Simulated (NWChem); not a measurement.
**H2CO (formaldehyde): levels of theory compared**

Wanted: a comparison of 6 runs (BLYP/6-31+G*, M06-L/def2-TZVPP, PBE0/def2-SVP, PBE/6-311+G**, PBE0/def2-TZVPP, r2SCAN/def2-TZVPP) of H2CO (formaldehyde). 

Program for the calculation: NWChem 7.3.0.

**What is known from experiment.**

Formaldehyde is a planar molecule in its electronic ground state, X̃ ¹A₁. The ground-state rotational constants from earlier work, based on microwave frequencies and combination differences, are A″ = 281970.572 ± 0.024 MHz, B″ = 38836.0455 ± 0.0013 MHz and C″ = 34002.2034 ± 0.0012 MHz, as quoted in [1]. A fit to the Doppler-limited ultraviolet 2₀¹4₀³ band of the vapour at 293 K and 50 Pa gives 281970.85 ± 0.27, 38836.53 ± 0.27 and 34002.67 ± 0.16 MHz [1]. The two sets differ by less than 0.5 MHz, though for C″ this is about three times the fit uncertainty; the earlier set is the more precise. All these constants include zero-point motion. Those of the equilibrium structure are higher, by roughly 1 % for A and less for B and C.

The near-ultraviolet absorption leads to the Ã ¹A₂ state, which is pyramidal at equilibrium. Laser absorption at 293 K places the origin of the 2₀¹4₀³ band at 30340.08 cm⁻¹ and that of the 2₀²4₀¹ band at 919120592 ± 48 MHz, where the uncertainty is that of the fit only and the absolute accuracy is about 600 MHz [1]. Both upper levels carry quanta of C=O stretching and out-of-plane bending, so neither origin is a vertical or a 0–0 excitation energy. The upper-state constants A′, B′ and C′ are 246402.8 ± 4.0, 33158.0 ± 1.9 and 30268.8 ± 2.3 MHz for the level 2¹4³, and 259111.6 ± 4.3, 32952.3 ± 3.3 and 29764.4 ± 3.9 MHz for 2²4¹ [1]. Data at the high-wavenumber end were excluded from the 2₀¹4₀³ fit because line positions there were strongly perturbed [1].

Dual-comb spectroscopy of the vapour, at a resolution of 50 GHz, identified individual rovibronic transitions at 873.8, 874.6 and 875.4 THz (each ± 0.1 THz) in the 4₀³ band, and at 884.5 ± 0.2, 885.3 ± 0.2 and 886.2 ± 0.1 THz in the 2₀¹4₀¹ band [2]. These are not band maxima.

Photoionization of the gas, made by pyrolysis of paraformaldehyde, gives an appearance energy of 10.88 ± 0.04 eV for H₂CO⁺, from a linear extrapolation at threshold [3]. The source finds it in excellent agreement with the literature ionization energy [3].

The vibrational frequencies come from molecules in cold solids. In an argon matrix at 11 K, formaldehyde from irradiated methanol ice has its C=O stretch at 1742.1 cm⁻¹ and its CH₂ scissoring mode at 1499.1 cm⁻¹ [5]. Formaldehyde ice at 15 K absorbs near 1727 cm⁻¹ and at 1499 and 1253 cm⁻¹ [4]; the last band is probably the CH₂ rock. Formaldehyde formed from OCS and hydrogen atoms on amorphous water ice at 10 K has bands at 1720 and 1500 cm⁻¹ [6]. The C=O stretch is thus 15 to 22 cm⁻¹ lower in the ices than in argon, presumably through stronger intermolecular interactions, while the scissoring mode hardly moves. For the C=O stretch, the argon value is the closest of these to the free molecule. Harmonic frequencies for both modes lie higher than the observed fundamentals, by roughly 30 cm⁻¹, because of anharmonicity.

Sources

[1] "Spectroscopy of formaldehyde in the 30140-30790cm^-1 range" (2008, arXiv:0804.0207)
[2] "Broadband near-ultraviolet dual comb spectroscopy" (2023, arXiv:2312.07038)
[3] "Experimental Characterization of the Isomer-Selective Generation of the Astrochemically Relevant Hydroxymethylene Radical Cation (HCOH•+/DCOH•+)" (2024, doi:10.1021/acs.jpclett.4c02374)
[4] "H-atom addition and abstraction reactions in mixed CO, H2CO and CH3OH ices: an extended view on complex organic molecule formation" (2016, arXiv:1606.01049)
[5] "VIZSLA -- Versatile Ice Zigzag Sublimation Setup for Laboratory Astrochemistry" (2021, arXiv:2107.00445)
[6] "Successive H-atom addition to solid OCS on compact amorphous solid water" (2021, arXiv:2109.02296)

The runs below aren't set against these values.

### Step 1. The structure to begin with

The species is H2CO (4 atoms), meant as a singlet with charge 0. SMILES: `C=O`. Geometry: relaxed at PBE0-D4/def2-TZVP.

Bond lengths: C1–O2 1.195 Å, C1–H3 1.109 Å, C1–H4 1.109 Å. Angles: O2–C1–H3 122.0°, O2–C1–H4 122.0°, H3–C1–H4 116.0°.

### Step 2. Energy and forces at BLYP/6-31+G(d) (spherical functions) (run 1)

Contents of run.py:

```python
from ase import Atoms
from ase.calculators.nwchem import NWChem

molecule = Atoms('COHH', positions=[
    [-0.002800, -0.002200, -0.003300],
    [0.692000, 0.544400, 0.801300],
    [-0.544800, 0.559700, -0.790500],
    [-0.144300, -1.101900, -0.007500],
])

calc = NWChem(
    label='test',
    theory='dft',
    memory='2200 mb',
    basis='6-31+G*',
    basispar='spherical bse',
    dft={'xc': 'becke88 lyp', 'mult': '1', 'grid': 'xfine', 'convergence': 'energy 1e-08', 'iterations': '100', 'mulliken': None, 'print': 'low'},
)
molecule.calc = calc

forces = molecule.get_forces()
print("Total energy (eV):", round(molecule.get_potential_energy(), 6))
print("forces (eV/A):")
for s, f in zip(molecule.symbols, forces):
    print(f"{s:2s} {f[0]:10.5f} {f[1]:10.5f} {f[2]:10.5f}")
```

Run with:

```sh
$ export ASE_NWCHEM_COMMAND="nwchem PREFIX.nwi > PREFIX.nwo"
$ python run.py
```

Log:

```text
Total energy (eV): -3115.129647
forces (eV/A):
C    -1.08511   -0.85623   -1.25568
O     1.36119    1.07112    1.57609
H    -0.20363    0.16311   -0.28817
H    -0.07245   -0.37800   -0.03224
```

The calculator wrote test.nwi:

```
title "test"

permanent_dir test

scratch_dir test

start test

geometry units angstrom nocenter noautosym noautoz
  C  -2.8000000000000000e-03 -2.2000000000000001e-03 -3.3000000000000000e-03
  O  6.9199999999999995e-01 5.4440000000000000e-01 8.0130000000000001e-01
  H  -5.4479999999999995e-01 5.5969999999999998e-01 -7.9049999999999998e-01
  H  -1.4430000000000001e-01 -1.1019000000000001e+00 -7.4999999999999997e-03
end

memory 2200 mb

basis spherical bse noprint
   * library 6-31+G*
end

dft
  xc becke88 lyp
  mult 1
  grid xfine
  convergence energy 1e-08
  iterations 100
  mulliken
  print low
end

task dft gradient
```

test.nwo, cut to the lines that bear on the results:

```text
[...]
         Total DFT energy =     -114.478903933133
      One electron energy =     -217.616013712295
           Coulomb energy =       86.346578678683
    Exchange-Corr. energy =      -14.667544364554
 Nuclear repulsion energy =       31.458075465033
[... 9 lines left out ...]
    Atom       Charge   Shell Charges
 -----------   ------   -------------------------------------------------------
[...]
                         DFT ENERGY GRADIENTS
    atom               coordinates                        gradient
                 x          y          z           x          y          z
   1 C      -0.005291  -0.004157  -0.006236    0.021102   0.016651   0.024419
   2 O       1.307690   1.028767   1.514237   -0.026471  -0.020830  -0.030650
   3 H      -1.029523   1.057680  -1.493828    0.003960  -0.003172   0.005604
   4 H      -0.272687  -2.082289  -0.014173    0.001409   0.007351   0.000627
 Task  times  cpu:        3.8s     wall:        3.8s
 Total times  cpu:        3.8s     wall:        3.8s
```

Run time: 4.8 s. Hardware: 1 thread of AMD EPYC 9R14 (Zen 4), shared host; peak memory 0.12 GiB.

### Step 3. Energy and gradient at M06-L/def2-TZVPP (run 2)

Contents of run.py:

```python
from ase import Atoms
from ase.calculators.nwchem import NWChem

mol = Atoms(['C', 'O', 'H', 'H'], positions=[
    [-0.002800, -0.002200, -0.003300],
    [0.692000, 0.544400, 0.801300],
    [-0.544800, 0.559700, -0.790500],
    [-0.144300, -1.101900, -0.007500],
])

calc = NWChem(
    label='ch2o',
    theory='dft',
    memory='2200 mb',
    basis='def2-TZVPP',
    basispar='spherical bse',
    dft={'xc': 'm06-l', 'mult': '1', 'grid': 'fine', 'convergence': 'energy 1e-08', 'iterations': '100', 'mulliken': None, 'print': 'low'},
)
mol.calc = calc

forces = mol.get_forces()
e = mol.get_potential_energy()
print(f"E = {e:.6f} eV")
print("forces (eV/A):")
for s, f in zip(mol.symbols, forces):
    print(f"{s:2s} {f[0]:10.5f} {f[1]:10.5f} {f[2]:10.5f}")
```

Run with:

```sh
$ export ASE_NWCHEM_COMMAND="nwchem PREFIX.nwi > PREFIX.nwo"
$ python run.py
```

Log:

```text
E = -3116.645167 eV
forces (eV/A):
C     0.10644    0.08120    0.12418
O    -0.01286   -0.00987   -0.01512
H    -0.04649   -0.03841   -0.05374
H    -0.04710   -0.03291   -0.05538
```

The calculator wrote ch2o.nwi:

```
title "ch2o"

permanent_dir ch2o

scratch_dir ch2o

start ch2o

geometry units angstrom nocenter noautosym noautoz
  C  -2.8000000000000000e-03 -2.2000000000000001e-03 -3.3000000000000000e-03
  O  6.9199999999999995e-01 5.4440000000000000e-01 8.0130000000000001e-01
  H  -5.4479999999999995e-01 5.5969999999999998e-01 -7.9049999999999998e-01
  H  -1.4430000000000001e-01 -1.1019000000000001e+00 -7.4999999999999997e-03
end

memory 2200 mb

basis spherical bse noprint
   * library def2-TZVPP
end

dft
  xc m06-l
  mult 1
  grid fine
  convergence energy 1e-08
  iterations 100
  mulliken
  print low
end

task dft gradient
```

ch2o.nwo:

```text
Northwest Computational Chemistry Package (NWChem) 7.3.0
             --------------------------------------------------------

           Job information
           ---------------

    nwchem branch   = 7.3.0
    use scalapack   = T
    input           = ch2o.nwi
    prefix          = ch2o.
    data base       = ch2o/ch2o.db
    status          = startup
    nproc           =        1

           Memory information
           ------------------

    heap     =     72089594 doubles =      550.0 Mbytes
    stack    =     72089599 doubles =      550.0 Mbytes
    global   =    144179200 doubles =     1100.0 Mbytes (distinct from heap & stack)
    total    =    288358393 doubles =     2200.0 Mbytes
    verify   = yes
    hardfail = no

           Directory information
           ---------------------

  0 permanent = ch2o
  0 scratch   = ch2o

                                NWChem Input Module
                                -------------------

                                       ch2o
                                       ----

[... 24 lines left out ...]
            Nuclear Dipole moment (a.u.)
[... 62 lines left out ...]
   convergence    iter        energy       DeltaE   RMS-Dens  Diis-err    time
[... 15 lines left out ...]
         Total DFT energy =     -114.534598299365
      One electron energy =     -217.893337187372
           Coulomb energy =       86.623415186242
    Exchange-Corr. energy =      -14.722751763267
 Nuclear repulsion energy =       31.458075465033
[... 16 lines left out ...]
     -------------------------------------------
      Total Density - Lowdin Population Analysis
     -------------------------------------------

    Atom       Charge   Shell Charges
 -----------   ------   -------------------------------------------------------
    1 C    6     6.09   0.91  1.03  0.36  0.34  0.19  1.04  1.16  0.43  0.06  0.47  0.09
    2 O    8     7.85   0.88  1.08  0.54  0.60  0.34  1.70  1.81  0.83  0.00  0.07  0.01
    3 H    1     1.03   0.26  0.42  0.18  0.02  0.12  0.03
    4 H    1     1.03   0.26  0.42  0.18  0.02  0.12  0.03

                         DFT ENERGY GRADIENTS

    atom               coordinates                        gradient
                 x          y          z           x          y          z
   1 C      -0.005291  -0.004157  -0.006236   -0.002070  -0.001579  -0.002415
   2 O       1.307690   1.028767   1.514237    0.000250   0.000192   0.000294
   3 H      -1.029523   1.057680  -1.493828    0.000904   0.000747   0.001045
   4 H      -0.272687  -2.082289  -0.014173    0.000916   0.000640   0.001077

 Task  times  cpu:       13.0s     wall:       13.0s
 Total times  cpu:       13.0s     wall:       13.0s
```

Wall time 14 s (1 thread of AMD EPYC 9R14 (Zen 4), shared host); peak memory 0.12 GiB.

Runs 3 to 5 aren't shown in full; the table further down has their settings and results.

### Step 4. Energy and forces at r2SCAN/def2-TZVPP (run 6)

Contents of work.nw:

```
START work
TITLE "CH2O r2SCAN"
memory total 2200 mb

GEOMETRY units angstrom noautosym nocenter noautoz
 C     -0.002800    -0.002200    -0.003300
 O      0.692000     0.544400     0.801300
 H     -0.544800     0.559700    -0.790500
 H     -0.144300    -1.101900    -0.007500
END

BASIS spherical bse
 * library def2-TZVPP
END

DFT
 xc r2scan
 mult 1
 grid fine
 convergence energy 1e-08
 maxiter 100
 mulliken
END

TASK dft gradient
```

Run with:

```sh
$ nwchem work.nw > work.out
```

Log:

```text
[...]
          Wavefunction type:  closed shell.
          No. of atoms     :     4
          No. of electrons :    16
[...]
          Charge           :     0
          Spin multiplicity:     1
[...]
          AO basis - number of functions:    90
[...]
              XC Information
              --------------
                      r^2SCAN Method XC Functional
               r^2SCAN metaGGA Exchange Functional  1.000
                     r^2SCAN Correlation Potential  1.000
[...]
 d= 0,ls=0.0,diis     1   -114.3998935785 -1.46D+02  1.47D-02  7.53D-01     0.9
[...]
 d= 0,ls=0.0,diis     8   -114.4862871744  7.73D-09  1.32D-06  1.01D-07     5.7
         Total DFT energy =     -114.486287174403
      One electron energy =     -217.849640440358
           Coulomb energy =       86.561300600483
    Exchange-Corr. energy =      -14.656022799561
 Nuclear repulsion energy =       31.458075465033
[...]
      Total Density - Mulliken Population Analysis
     ---------------------------------------------
    Atom       Charge   Shell Charges
 -----------   ------   -------------------------------------------------------
    1 C    6     5.81   0.86  1.11  0.56  0.54  0.08  1.24  1.08  0.18  0.04  0.10  0.01
    2 O    8     8.27   0.79  1.18  0.62  0.90  0.37  1.87  1.80  0.71  0.00  0.03  0.00
    3 H    1     0.96   0.27  0.49  0.16  0.01  0.03  0.00
    4 H    1     0.96   0.27  0.49  0.16  0.01  0.03  0.00
[...]
  wavefunction    = closed shell
                         DFT ENERGY GRADIENTS
    atom               coordinates                        gradient
                 x          y          z           x          y          z
   1 C      -0.005291  -0.004157  -0.006236    0.003224   0.002585   0.003714
   2 O       1.307690   1.028767   1.514237   -0.004129  -0.003253  -0.004777
   3 H      -1.029523   1.057680  -1.493828    0.000640  -0.000415   0.000894
   4 H      -0.272687  -2.082289  -0.014173    0.000265   0.001084   0.000169
[...]
```

It took 11 s on 1 thread of AMD EPYC 9R14 (Zen 4), shared host; peak memory 0.12 GiB.

### Step 5. All runs side by side

```tsv
run	level	integration grid	energy (Eh)	largest force (eV/Å)	wall time
1	BLYP/6-31+G* (spherical functions)	xfine	-114.478904	2.342	4.8 s
2	M06-L/def2-TZVPP	fine	-114.534598	0.183	14 s
3	PBE0/def2-SVP	xfine	-114.283717	0.349	4.5 s
4	PBE/6-311+G**	xfine	-114.407115	1.389	7.8 s
5	PBE0/def2-TZVPP	fine	-114.419335	0.030	11 s
6	r2SCAN/def2-TZVPP	fine	-114.486287	0.365	11 s
```

### Step 6. What came out

| quantity | value |
| --- | --- |
| run 6: total energy | -114.48629 Eh |
| run 6: dipole moment | 2.23 D |
| run 6: HOMO energy | -6.50 eV |
| run 6: LUMO energy | -2.24 eV |
| run 6: HOMO–LUMO gap | 4.26 eV |
| run 6: largest force on an atom | 0.365 eV/Å |

In words: Over runs 3, 4, 5, 6 the dipole moment (its size) runs from 2.19 D (PBE0/def2-SVP) to 2.31 D (PBE0/def2-TZVPP). Over runs 3, 4, 5, 6 the HOMO–LUMO gap runs from 3.63 eV (PBE/6-311+G**) to 6.67 eV (PBE0/def2-SVP). The two ends differ in method and basis. Totals of different functionals can't be ranked against each other. All runs together took 53 s, the longest 14 s.
